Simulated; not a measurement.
According to PBE in a plane-wave PAW code, LuPd3 in the Cu3Au type structure (Pm-3m) relaxes to a = 4.089 Å. Pd has 12 nearest neighbours from 2.89 Å (cuboctahedral). Against the elements it lies at -0.88 eV/atom, with no fitted shifts.

Electronic character: metallic (no gap).

Measured, for comparison: ΔH_f (eV/atom) -0.92 [room temperature; 298 K; as given in Amanda Wang, Ryan Kingsbury, Matthew McDermott et al., Scientific Reports (2021), doi:10.1038/s41598-021-94550-5] against -0.88. The calculation is for a static lattice.

The workflow started from a Materials Project entry (that database holds measured and hypothetical structures alike); the Crystallography Open Database files this formula in space group No. 221, but the cells were not matched. Whether it is the stable phase at ambient conditions was not checked. The cell was relaxed with PBE under the symmetry of its start; its stability against distortions is not shown here. No spin polarisation was allowed. The references are the lowest solids computed at this level, not always the standard phases. Spin–orbit coupling is left out wherever it is not named.

Potentials: the later of the program's two PAW sets.
